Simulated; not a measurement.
# BH3Cl (doublet): B3LYP, wB97X-V, wB97M-V over a scan of the distance B1–H4 along a hydrogen transfer, cc-pVDZ, part 2 of 3

Gaussian basis; cc-pVDZ, all electrons in the functionals. The steps go on from the part before.

### Step 14. wB97X-V, 1.404 Å

in.yaml reads:

```yaml
crystal:
  periodic: [false, false, false]
  atoms:
    - {symbol: B, position_ang: [-2.365066, 0.000000, 0.000000]}
    - {symbol: H, position_ang: [-2.961799, 1.033571, 0.000000]}
    - {symbol: H, position_ang: [-2.961799, -1.033571, 0.000000]}
    - {symbol: H, position_ang: [-0.961066, 0.000000, 0.000000]}
    - {symbol: Cl, position_ang: [0.916934, 0.000000, 0.000000]}
basis:
  gaussian: {orbitals: cc-pVDZ}
magnetization: {spin_polarized: true, initial_magnetization: 1}
hamiltonian: {xc: {name: wB97X-V}}
```

Launch:

```sh
$ dft run in.yaml --threads 1 --pin off --events-out ev --progress --plain --max-ram 2393MiB
```

The log of the run:

```text
Functional definition: wB97X-V
  name "wB97X-V"
  cite "Mardirossian & Head-Gordon, Phys. Chem. Chem. Phys. 16, 9904 (2014) doi:10.1039/C3CP54374A"
  cite "Becke, J. Chem. Phys. 107, 8554 (1997) doi:10.1063/1.475007"
  cite "Vydrov & Van Voorhis, J. Chem. Phys. 133, 244103 (2010) doi:10.1063/1.3521275"
  parameter omega = 0.3/bohr
  parameter cx = 0.167
  parameter cx1 = 0.603
  parameter cx2 = 1.194
  parameter css0 = 0.556
  parameter css1 = -0.257
  parameter cos0 = 1.219
  parameter cos1 = -1.850
  parameter b = 6.0
  parameter c = 0.01
  exchange = spin_sum(e_x_unif_sr(omega)*poly(b97_u_x, 1 - cx, cx1, cx2)) + cx*exact_x_sr(omega) + exact_x_lr(omega)
  correlation = spin_sum(e_c_pw_same_spin*poly(b97_u_same, css0, css1))
      + integral(e_c_pw_opposite_spin*poly(b97_u_opposite, cos0, cos1)) + vv10(b, c)
455 factors; integrals over basis functions are off by at most 1.7e-3 eV
145 factors; integrals over basis functions are off by at most 3.2e-5 eV
mean field evaluation 1: about -13241.6850 eV, gradient 9.6e0 eV
mean field evaluation 2: about -13242.3987 eV, gradient 6.8e0 eV
mean field evaluation 4: about -13242.7153 eV, gradient 5.2e-1 eV
mean field evaluation 8: about -13242.7742 eV, gradient 7.2e-2 eV
mean field evaluation 16: about -13242.7743 eV, gradient 8.6e-5 eV
mean field -13242.77432971 eV, -486.6629803421 hartree, gradient 3.9e-5 eV, S^2 0.757611; 2 other end points of the search recorded, 0 dependent functions left out
reference -13242.77432845 eV, -486.6629802957 hartree; 13, 12 occupied and 34, 35 virtual orbitals, 455 factors
Total energy: -13242.77432845 eV, -486.6629802957 hartree
```

Run time: 5.5 s. Hardware: 1 thread of Arm Neoverse V2, shared host.

From the report: ⟨S²⟩ of the determinant 0.758 (pure doublet: 0.75).

From 1.194 Å: +3.7 kcal/mol.

### Step 15. wB97X-V, 1.510 Å

in.yaml reads:

```yaml
crystal:
  periodic: [false, false, false]
  atoms:
    - {symbol: B, position_ang: [-2.367234, 0.000000, 0.000000]}
    - {symbol: H, position_ang: [-2.963967, 1.033571, 0.000000]}
    - {symbol: H, position_ang: [-2.963967, -1.033571, 0.000000]}
    - {symbol: H, position_ang: [-0.857234, 0.000000, 0.000000]}
    - {symbol: Cl, position_ang: [0.914766, 0.000000, 0.000000]}
basis:
  gaussian: {orbitals: cc-pVDZ}
magnetization: {spin_polarized: true, initial_magnetization: 1}
hamiltonian: {xc: {name: wB97X-V}}
```

Launched as before.

The log of the run:

```text
Functional definition: wB97X-V
  name "wB97X-V"
  cite "Mardirossian & Head-Gordon, Phys. Chem. Chem. Phys. 16, 9904 (2014) doi:10.1039/C3CP54374A"
  cite "Becke, J. Chem. Phys. 107, 8554 (1997) doi:10.1063/1.475007"
  cite "Vydrov & Van Voorhis, J. Chem. Phys. 133, 244103 (2010) doi:10.1063/1.3521275"
  parameter omega = 0.3/bohr
  parameter cx = 0.167
  parameter cx1 = 0.603
  parameter cx2 = 1.194
  parameter css0 = 0.556
  parameter css1 = -0.257
  parameter cos0 = 1.219
  parameter cos1 = -1.850
  parameter b = 6.0
  parameter c = 0.01
  exchange = spin_sum(e_x_unif_sr(omega)*poly(b97_u_x, 1 - cx, cx1, cx2)) + cx*exact_x_sr(omega) + exact_x_lr(omega)
  correlation = spin_sum(e_c_pw_same_spin*poly(b97_u_same, css0, css1))
      + integral(e_c_pw_opposite_spin*poly(b97_u_opposite, cos0, cos1)) + vv10(b, c)
456 factors; integrals over basis functions are off by at most 1.7e-3 eV
145 factors; integrals over basis functions are off by at most 3.1e-5 eV
mean field evaluation 1: about -13241.5733 eV, gradient 1.0e1 eV
mean field evaluation 2: about -13242.2425 eV, gradient 7.0e0 eV
mean field evaluation 4: about -13242.5619 eV, gradient 4.7e-1 eV
mean field evaluation 8: about -13242.6174 eV, gradient 7.3e-2 eV
mean field evaluation 16: about -13242.6176 eV, gradient 1.9e-5 eV
mean field -13242.61760659 eV, -486.6572208735 hartree, gradient 1.9e-5 eV, S^2 0.761226; 2 other end points of the search recorded, 0 dependent functions left out
reference -13242.61760535 eV, -486.6572208282 hartree; 13, 12 occupied and 34, 35 virtual orbitals, 456 factors
Total energy: -13242.61760535 eV, -486.6572208282 hartree
```

Run time: 4.9 s. Hardware: 1 thread of Arm Neoverse V2, shared host.

From the report: ⟨S²⟩ of the determinant 0.761 (pure doublet: 0.75).

From 1.194 Å: +7.3 kcal/mol.

### Step 16. wB97X-V, 1.615 Å

in.yaml reads:

```yaml
crystal:
  periodic: [false, false, false]
  atoms:
    - {symbol: B, position_ang: [-2.369381, 0.000000, 0.000000]}
    - {symbol: H, position_ang: [-2.966114, 1.033571, 0.000000]}
    - {symbol: H, position_ang: [-2.966114, -1.033571, 0.000000]}
    - {symbol: H, position_ang: [-0.754381, 0.000000, 0.000000]}
    - {symbol: Cl, position_ang: [0.912619, 0.000000, 0.000000]}
basis:
  gaussian: {orbitals: cc-pVDZ}
magnetization: {spin_polarized: true, initial_magnetization: 1}
hamiltonian: {xc: {name: wB97X-V}}
```

Launched as before.

The log of the run:

```text
Functional definition: wB97X-V
  name "wB97X-V"
  cite "Mardirossian & Head-Gordon, Phys. Chem. Chem. Phys. 16, 9904 (2014) doi:10.1039/C3CP54374A"
  cite "Becke, J. Chem. Phys. 107, 8554 (1997) doi:10.1063/1.475007"
  cite "Vydrov & Van Voorhis, J. Chem. Phys. 133, 244103 (2010) doi:10.1063/1.3521275"
  parameter omega = 0.3/bohr
  parameter cx = 0.167
  parameter cx1 = 0.603
  parameter cx2 = 1.194
  parameter css0 = 0.556
  parameter css1 = -0.257
  parameter cos0 = 1.219
  parameter cos1 = -1.850
  parameter b = 6.0
  parameter c = 0.01
  exchange = spin_sum(e_x_unif_sr(omega)*poly(b97_u_x, 1 - cx, cx1, cx2)) + cx*exact_x_sr(omega) + exact_x_lr(omega)
  correlation = spin_sum(e_c_pw_same_spin*poly(b97_u_same, css0, css1))
      + integral(e_c_pw_opposite_spin*poly(b97_u_opposite, cos0, cos1)) + vv10(b, c)
458 factors; integrals over basis functions are off by at most 1.4e-3 eV
145 factors; integrals over basis functions are off by at most 2.9e-5 eV
mean field evaluation 1: about -13241.5658 eV, gradient 1.0e1 eV
mean field evaluation 2: about -13242.1852 eV, gradient 6.8e0 eV
mean field evaluation 4: about -13242.4740 eV, gradient 3.8e-1 eV
mean field evaluation 8: about -13242.5260 eV, gradient 6.0e-2 eV
mean field evaluation 16: about -13242.5261 eV, gradient 1.9e-5 eV
mean field -13242.52613259 eV, -486.6538592661 hartree, gradient 2.0e-5 eV, S^2 0.762895; 0 other end points of the search recorded, 0 dependent functions left out
reference -13242.52613141 eV, -486.6538592227 hartree; 13, 12 occupied and 34, 35 virtual orbitals, 458 factors
Total energy: -13242.52613141 eV, -486.6538592227 hartree
```

Wall time 4.6 s (1 thread of Arm Neoverse V2, shared host).

From the report: ⟨S²⟩ of the determinant 0.763 (pure doublet: 0.75).

From 1.194 Å: +9.4 kcal/mol.

### Step 17. wB97X-V, 1.721 Å

in.yaml reads:

```yaml
crystal:
  periodic: [false, false, false]
  atoms:
    - {symbol: B, position_ang: [-2.371549, 0.000000, 0.000000]}
    - {symbol: H, position_ang: [-2.968282, 1.033571, 0.000000]}
    - {symbol: H, position_ang: [-2.968282, -1.033571, 0.000000]}
    - {symbol: H, position_ang: [-0.650549, 0.000000, 0.000000]}
    - {symbol: Cl, position_ang: [0.910451, 0.000000, 0.000000]}
basis:
  gaussian: {orbitals: cc-pVDZ}
magnetization: {spin_polarized: true, initial_magnetization: 1}
hamiltonian: {xc: {name: wB97X-V}}
```

Same command.

The log of the run:

```text
Functional definition: wB97X-V
  name "wB97X-V"
  cite "Mardirossian & Head-Gordon, Phys. Chem. Chem. Phys. 16, 9904 (2014) doi:10.1039/C3CP54374A"
  cite "Becke, J. Chem. Phys. 107, 8554 (1997) doi:10.1063/1.475007"
  cite "Vydrov & Van Voorhis, J. Chem. Phys. 133, 244103 (2010) doi:10.1063/1.3521275"
  parameter omega = 0.3/bohr
  parameter cx = 0.167
  parameter cx1 = 0.603
  parameter cx2 = 1.194
  parameter css0 = 0.556
  parameter css1 = -0.257
  parameter cos0 = 1.219
  parameter cos1 = -1.850
  parameter b = 6.0
  parameter c = 0.01
  exchange = spin_sum(e_x_unif_sr(omega)*poly(b97_u_x, 1 - cx, cx1, cx2)) + cx*exact_x_sr(omega) + exact_x_lr(omega)
  correlation = spin_sum(e_c_pw_same_spin*poly(b97_u_same, css0, css1))
      + integral(e_c_pw_opposite_spin*poly(b97_u_opposite, cos0, cos1)) + vv10(b, c)
458 factors; integrals over basis functions are off by at most 1.5e-3 eV
145 factors; integrals over basis functions are off by at most 2.7e-5 eV
mean field evaluation 1: about -13241.6632 eV, gradient 9.9e0 eV
mean field evaluation 2: about -13242.2478 eV, gradient 6.2e0 eV
mean field evaluation 4: about -13242.4875 eV, gradient 2.9e-1 eV
mean field evaluation 8: about -13242.5381 eV, gradient 4.1e-2 eV
mean field evaluation 16: about -13242.5381 eV, gradient 9.0e-5 eV
mean field -13242.53812665 eV, -486.6543000396 hartree, gradient 1.9e-5 eV, S^2 0.760289; 0 other end points of the search recorded, 0 dependent functions left out
reference -13242.53812554 eV, -486.6542999987 hartree; 13, 12 occupied and 34, 35 virtual orbitals, 458 factors
Total energy: -13242.53812554 eV, -486.6542999987 hartree
```

Run time: 4.6 s. Hardware: 1 thread of Arm Neoverse V2, shared host.

From the report: ⟨S²⟩ of the determinant 0.760 (pure doublet: 0.75).

From 1.194 Å: +9.1 kcal/mol.

### Step 18. wB97X-V, 1.826 Å

in.yaml reads:

```yaml
crystal:
  periodic: [false, false, false]
  atoms:
    - {symbol: B, position_ang: [-2.373696, 0.000000, 0.000000]}
    - {symbol: H, position_ang: [-2.970429, 1.033571, 0.000000]}
    - {symbol: H, position_ang: [-2.970429, -1.033571, 0.000000]}
    - {symbol: H, position_ang: [-0.547696, 0.000000, 0.000000]}
    - {symbol: Cl, position_ang: [0.908304, 0.000000, 0.000000]}
basis:
  gaussian: {orbitals: cc-pVDZ}
magnetization: {spin_polarized: true, initial_magnetization: 1}
hamiltonian: {xc: {name: wB97X-V}}
```

Same command.

The log of the run:

```text
Functional definition: wB97X-V
  name "wB97X-V"
  cite "Mardirossian & Head-Gordon, Phys. Chem. Chem. Phys. 16, 9904 (2014) doi:10.1039/C3CP54374A"
  cite "Becke, J. Chem. Phys. 107, 8554 (1997) doi:10.1063/1.475007"
  cite "Vydrov & Van Voorhis, J. Chem. Phys. 133, 244103 (2010) doi:10.1063/1.3521275"
  parameter omega = 0.3/bohr
  parameter cx = 0.167
  parameter cx1 = 0.603
  parameter cx2 = 1.194
  parameter css0 = 0.556
  parameter css1 = -0.257
  parameter cos0 = 1.219
  parameter cos1 = -1.850
  parameter b = 6.0
  parameter c = 0.01
  exchange = spin_sum(e_x_unif_sr(omega)*poly(b97_u_x, 1 - cx, cx1, cx2)) + cx*exact_x_sr(omega) + exact_x_lr(omega)
  correlation = spin_sum(e_c_pw_same_spin*poly(b97_u_same, css0, css1))
      + integral(e_c_pw_opposite_spin*poly(b97_u_opposite, cos0, cos1)) + vv10(b, c)
456 factors; integrals over basis functions are off by at most 1.9e-3 eV
145 factors; integrals over basis functions are off by at most 2.5e-5 eV
mean field evaluation 1: about -13241.8281 eV, gradient 9.5e0 eV
mean field evaluation 2: about -13242.3873 eV, gradient 5.5e0 eV
mean field evaluation 4: about -13242.5749 eV, gradient 2.4e-1 eV
mean field evaluation 8: about -13242.6269 eV, gradient 2.9e-2 eV
mean field evaluation 16: about -13242.6269 eV, gradient 6.0e-5 eV
mean field -13242.62689471 eV, -486.6575622055 hartree, gradient 6.0e-5 eV, S^2 0.756004; 0 other end points of the search recorded, 0 dependent functions left out
reference -13242.62689365 eV, -486.6575621669 hartree; 13, 12 occupied and 34, 35 virtual orbitals, 456 factors
Total energy: -13242.62689365 eV, -486.6575621669 hartree
```

Wall time 4.6 s (1 thread of Arm Neoverse V2, shared host).

From the report: ⟨S²⟩ of the determinant 0.756 (pure doublet: 0.75).

From 1.194 Å: +7.1 kcal/mol.

### Step 19. wB97X-V, 1.932 Å

in.yaml reads:

```yaml
crystal:
  periodic: [false, false, false]
  atoms:
    - {symbol: B, position_ang: [-2.375864, 0.000000, 0.000000]}
    - {symbol: H, position_ang: [-2.972597, 1.033571, 0.000000]}
    - {symbol: H, position_ang: [-2.972597, -1.033571, 0.000000]}
    - {symbol: H, position_ang: [-0.443864, 0.000000, 0.000000]}
    - {symbol: Cl, position_ang: [0.906136, 0.000000, 0.000000]}
basis:
  gaussian: {orbitals: cc-pVDZ}
magnetization: {spin_polarized: true, initial_magnetization: 1}
hamiltonian: {xc: {name: wB97X-V}}
```

Launched as before.

The log of the run:

```text
Functional definition: wB97X-V
  name "wB97X-V"
  cite "Mardirossian & Head-Gordon, Phys. Chem. Chem. Phys. 16, 9904 (2014) doi:10.1039/C3CP54374A"
  cite "Becke, J. Chem. Phys. 107, 8554 (1997) doi:10.1063/1.475007"
  cite "Vydrov & Van Voorhis, J. Chem. Phys. 133, 244103 (2010) doi:10.1063/1.3521275"
  parameter omega = 0.3/bohr
  parameter cx = 0.167
  parameter cx1 = 0.603
  parameter cx2 = 1.194
  parameter css0 = 0.556
  parameter css1 = -0.257
  parameter cos0 = 1.219
  parameter cos1 = -1.850
  parameter b = 6.0
  parameter c = 0.01
  exchange = spin_sum(e_x_unif_sr(omega)*poly(b97_u_x, 1 - cx, cx1, cx2)) + cx*exact_x_sr(omega) + exact_x_lr(omega)
  correlation = spin_sum(e_c_pw_same_spin*poly(b97_u_same, css0, css1))
      + integral(e_c_pw_opposite_spin*poly(b97_u_opposite, cos0, cos1)) + vv10(b, c)
459 factors; integrals over basis functions are off by at most 1.8e-3 eV
145 factors; integrals over basis functions are off by at most 2.3e-5 eV
mean field evaluation 1: about -13241.9732 eV, gradient 9.0e0 eV
mean field evaluation 2: about -13242.5017 eV, gradient 4.7e0 eV
mean field evaluation 4: about -13242.6423 eV, gradient 2.1e-1 eV
mean field evaluation 8: about -13242.6976 eV, gradient 2.9e-2 eV
mean field evaluation 16: about -13242.6976 eV, gradient 3.6e-5 eV
mean field -13242.69762469 eV, -486.6601614844 hartree, gradient 3.6e-5 eV, S^2 0.753074; 0 other end points of the search recorded, 0 dependent functions left out
reference -13242.69762368 eV, -486.6601614475 hartree; 13, 12 occupied and 34, 35 virtual orbitals, 459 factors
Total energy: -13242.69762368 eV, -486.6601614475 hartree
```

Run time: 4.2 s. Hardware: 1 thread of Arm Neoverse V2, shared host.

From the report: ⟨S²⟩ of the determinant 0.753 (pure doublet: 0.75).

From 1.194 Å: +5.4 kcal/mol.

### Step 20. wB97M-V, 1.110 Å

in.yaml reads:

```yaml
crystal:
  periodic: [false, false, false]
  atoms:
    - {symbol: B, position_ang: [-2.359054, 0.000000, 0.000000]}
    - {symbol: H, position_ang: [-2.955787, 1.033571, 0.000000]}
    - {symbol: H, position_ang: [-2.955787, -1.033571, 0.000000]}
    - {symbol: H, position_ang: [-1.249054, 0.000000, 0.000000]}
    - {symbol: Cl, position_ang: [0.922946, 0.000000, 0.000000]}
basis:
  gaussian: {orbitals: cc-pVDZ}
magnetization: {spin_polarized: true, initial_magnetization: 1}
hamiltonian: {xc: {name: wB97M-V}}
output: {orbitals: {seedname: orbitals}}
```

Launched as before.

The log of the run (excerpt; [...] marks lines left out):

```text
Functional definition: wB97M-V
  name "wB97M-V"
  cite "Mardirossian & Head-Gordon, J. Chem. Phys. 144, 214110 (2016) doi:10.1063/1.4952647"
  cite "Becke, J. Chem. Phys. 107, 8554 (1997) doi:10.1063/1.475007"
  cite "Vydrov & Van Voorhis, J. Chem. Phys. 133, 244103 (2010) doi:10.1063/1.3521275"
  # Of w^i u^j: cxij and so on, Table III.
[...]
  gx(w, u) = 1 - cx + cx01*u + cx10*w
[...]
453 factors; integrals over basis functions are off by at most 1.1e-3 eV
145 factors; integrals over basis functions are off by at most 3.5e-5 eV
[...]
mean field -13243.33679649 eV, -486.6836506148 hartree, gradient 1.1e-5 eV, S^2 0.751742; 2 other end points of the search recorded, 0 dependent functions left out
reference -13243.33682885 eV, -486.6836518041 hartree; 13, 12 occupied and 34, 35 virtual orbitals, 453 factors
Total energy: -13243.33682885 eV, -486.6836518041 hartree
```

Wall time 7.5 s (1 thread of Arm Neoverse V2, shared host).

From the report: ⟨S²⟩ of the determinant 0.752 (pure doublet: 0.75).

### Step 21. wB97M-V, 1.194 Å

in.yaml reads:

```yaml
crystal:
  periodic: [false, false, false]
  atoms:
    - {symbol: B, position_ang: [-2.360761, 0.000000, 0.000000]}
    - {symbol: H, position_ang: [-2.957494, 1.033571, 0.000000]}
    - {symbol: H, position_ang: [-2.957494, -1.033571, 0.000000]}
    - {symbol: H, position_ang: [-1.167295, 0.000000, 0.000000]}
    - {symbol: Cl, position_ang: [0.921239, 0.000000, 0.000000]}
basis:
  gaussian: {orbitals: cc-pVDZ}
magnetization: {spin_polarized: true, initial_magnetization: 1}
hamiltonian: {xc: {name: wB97M-V}}
output: {forces: true, orbitals: {seedname: orbitals}}
```

The command is unchanged.

The log of the run:

```text
Functional definition: wB97M-V
  name "wB97M-V"
  cite "Mardirossian & Head-Gordon, J. Chem. Phys. 144, 214110 (2016) doi:10.1063/1.4952647"
  cite "Becke, J. Chem. Phys. 107, 8554 (1997) doi:10.1063/1.475007"
  cite "Vydrov & Van Voorhis, J. Chem. Phys. 133, 244103 (2010) doi:10.1063/1.3521275"
  # Of w^i u^j: cxij and so on, Table III.
  parameter omega = 0.3/bohr
  parameter cx = 0.15
  parameter cx01 = 1.007
  parameter cx10 = 0.259
  parameter css00 = 0.443
  parameter css04 = -1.437
  parameter css10 = -4.535
  parameter css20 = -3.390
  parameter css43 = 4.278
  parameter cos00 = 1.000
  parameter cos10 = 1.358
  parameter cos20 = 2.924
  parameter cos21 = -8.812
  parameter cos60 = -1.390
  parameter cos61 = 9.142
  parameter b = 6.0
  parameter c = 0.01
  gx(w, u) = 1 - cx + cx01*u + cx10*w
  gss(w, u) = css00 + css04*u^4 + css10*w + css20*w^2 + css43*w^4*u^3
  gos(w, u) = cos00 + cos10*w + (cos20 + cos21*u)*w^2 + (cos60 + cos61*u)*w^6
  exchange = spin_sum(e_x_unif_sr(omega)*gx(b97_w, b97_u_x)) + cx*exact_x_sr(omega) + exact_x_lr(omega)
  correlation = spin_sum(e_c_pw_mod_same_spin*gss(b97_w, b97_u_same))
      + integral(e_c_pw_mod_opposite_spin*gos(b97_w_opposite, b97_u_opposite)) + vv10(b, c)
453 factors; integrals over basis functions are off by at most 1.2e-3 eV
145 factors; integrals over basis functions are off by at most 3.4e-5 eV
mean field evaluation 1: about -13242.7080 eV, gradient 7.0e0 eV
mean field evaluation 2: about -13243.2427 eV, gradient 4.7e0 eV
mean field evaluation 4: about -13243.4299 eV, gradient 4.2e-1 eV
mean field evaluation 8: about -13243.4824 eV, gradient 3.1e-2 eV
mean field evaluation 16: about -13243.4824 eV, gradient 6.7e-5 eV
mean field -13243.48238542 eV, -486.6890009096 hartree, gradient 1.9e-6 eV, S^2 0.752108; 2 other end points of the search recorded, 0 dependent functions left out
the calculation of the forces begins
reference -13243.48241782 eV, -486.6890020999 hartree; 13, 12 occupied and 34, 35 virtual orbitals, 453 factors
Total energy: -13243.48241782 eV, -486.6890020999 hartree
Atom 0 at    -2.360761     0.000000     0.000000 Å, force    -0.749336     0.000000     0.000000 eV/Å
Atom 1 at    -2.957494     1.033571     0.000000 Å, force     0.058307     0.176248     0.000000 eV/Å
Atom 2 at    -2.957494    -1.033571     0.000000 Å, force     0.058307    -0.176248     0.000000 eV/Å
Atom 3 at    -1.167295     0.000000     0.000000 Å, force     0.643477     0.000000    -0.000000 eV/Å
Atom 4 at     0.921239     0.000000     0.000000 Å, force    -0.010755     0.000000    -0.000000 eV/Å
Dipole moment:    -0.246172    -0.000000    -0.000000 e Å
```

Run time: 7.5 s. Hardware: 1 thread of Arm Neoverse V2, shared host.

From the report: ⟨S²⟩ of the determinant 0.752 (pure doublet: 0.75).

### Step 22. wB97M-V, 1.299 Å

in.yaml reads:

```yaml
crystal:
  periodic: [false, false, false]
  atoms:
    - {symbol: B, position_ang: [-2.362919, 0.000000, 0.000000]}
    - {symbol: H, position_ang: [-2.959652, 1.033571, 0.000000]}
    - {symbol: H, position_ang: [-2.959652, -1.033571, 0.000000]}
    - {symbol: H, position_ang: [-1.063919, 0.000000, 0.000000]}
    - {symbol: Cl, position_ang: [0.919081, 0.000000, 0.000000]}
basis:
  gaussian: {orbitals: cc-pVDZ}
magnetization: {spin_polarized: true, initial_magnetization: 1}
hamiltonian: {xc: {name: wB97M-V}}
output: {forces: true, orbitals: {seedname: orbitals}}
```

The command is unchanged.

The log of the run:

```text
Functional definition: wB97M-V
  name "wB97M-V"
  cite "Mardirossian & Head-Gordon, J. Chem. Phys. 144, 214110 (2016) doi:10.1063/1.4952647"
  cite "Becke, J. Chem. Phys. 107, 8554 (1997) doi:10.1063/1.475007"
  cite "Vydrov & Van Voorhis, J. Chem. Phys. 133, 244103 (2010) doi:10.1063/1.3521275"
  # Of w^i u^j: cxij and so on, Table III.
  parameter omega = 0.3/bohr
  parameter cx = 0.15
  parameter cx01 = 1.007
  parameter cx10 = 0.259
  parameter css00 = 0.443
  parameter css04 = -1.437
  parameter css10 = -4.535
  parameter css20 = -3.390
  parameter css43 = 4.278
  parameter cos00 = 1.000
  parameter cos10 = 1.358
  parameter cos20 = 2.924
  parameter cos21 = -8.812
  parameter cos60 = -1.390
  parameter cos61 = 9.142
  parameter b = 6.0
  parameter c = 0.01
  gx(w, u) = 1 - cx + cx01*u + cx10*w
  gss(w, u) = css00 + css04*u^4 + css10*w + css20*w^2 + css43*w^4*u^3
  gos(w, u) = cos00 + cos10*w + (cos20 + cos21*u)*w^2 + (cos60 + cos61*u)*w^6
  exchange = spin_sum(e_x_unif_sr(omega)*gx(b97_w, b97_u_x)) + cx*exact_x_sr(omega) + exact_x_lr(omega)
  correlation = spin_sum(e_c_pw_mod_same_spin*gss(b97_w, b97_u_same))
      + integral(e_c_pw_mod_opposite_spin*gos(b97_w_opposite, b97_u_opposite)) + vv10(b, c)
453 factors; integrals over basis functions are off by at most 1.5e-3 eV
145 factors; integrals over basis functions are off by at most 3.3e-5 eV
mean field evaluation 1: about -13242.5332 eV, gradient 8.2e0 eV
mean field evaluation 2: about -13243.1334 eV, gradient 6.0e0 eV
mean field evaluation 4: about -13243.3978 eV, gradient 4.8e-1 eV
mean field evaluation 8: about -13243.4509 eV, gradient 4.3e-2 eV
mean field evaluation 16: about -13243.4509 eV, gradient 7.2e-6 eV
mean field -13243.45090886 eV, -486.6878441673 hartree, gradient 7.4e-6 eV, S^2 0.753030; 2 other end points of the search recorded, 0 dependent functions left out
the calculation of the forces begins
reference -13243.45094130 eV, -486.6878453595 hartree; 13, 12 occupied and 34, 35 virtual orbitals, 453 factors
Total energy: -13243.45094130 eV, -486.6878453595 hartree
Atom 0 at    -2.362919     0.000000     0.000000 Å, force     0.864843    -0.000000     0.000000 eV/Å
Atom 1 at    -2.959652     1.033571     0.000000 Å, force     0.158812     0.209174    -0.000000 eV/Å
Atom 2 at    -2.959652    -1.033571     0.000000 Å, force     0.158812    -0.209174     0.000000 eV/Å
Atom 3 at    -1.063919     0.000000     0.000000 Å, force    -1.026900     0.000000     0.000000 eV/Å
Atom 4 at     0.919081     0.000000     0.000000 Å, force    -0.155568     0.000000     0.000000 eV/Å
Dipole moment:    -0.368832     0.000000    -0.000000 e Å
```

Run time: 7 s. Hardware: 1 thread of Arm Neoverse V2, shared host.

From the report: ⟨S²⟩ of the determinant 0.753 (pure doublet: 0.75).

From 1.194 Å: +0.7 kcal/mol.

(Part 2 of 3 ends here.)
